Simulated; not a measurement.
With the unnamed program at the PBE level (PAW), Mg$_{2}$Si in the fluorite or antifluorite type structure (Fm-3m) relaxes to a = 6.364 Å. Mg has 4 nearest neighbours from 2.76 Å (tetrahedral); Si has 8 nearest neighbours from 2.76 Å (cubic). Against the elements it lies at -0.16 eV/atom, with no fitted shifts.

The Kohn–Sham gap is 0.22 eV (indirect). The valence maximum lies at Γ and the conduction minimum at X (3 equivalent valleys).

Measured, for comparison: gap (eV) 0.77 [indirect, Γ–X; temperature not stated; as given in Byungki Ryu, Sungjin Park, Eun-Ae Choi et al., Journal of the Korean Physical Society (2019), arXiv:1905.06140] against 0.22; ΔH_f (eV/atom) -0.27 [room temperature; 298 K; as given in Amanda Wang, Ryan Kingsbury, Matthew McDermott et al., Scientific Reports (2021), doi:10.1038/s41598-021-94550-5] against -0.16. The calculation is for a static lattice.

The PBE relaxation kept the symmetry of its start. The references are the lowest solids computed at this level, not always the standard phases.

Potentials: the earlier of the program's two PAW sets.
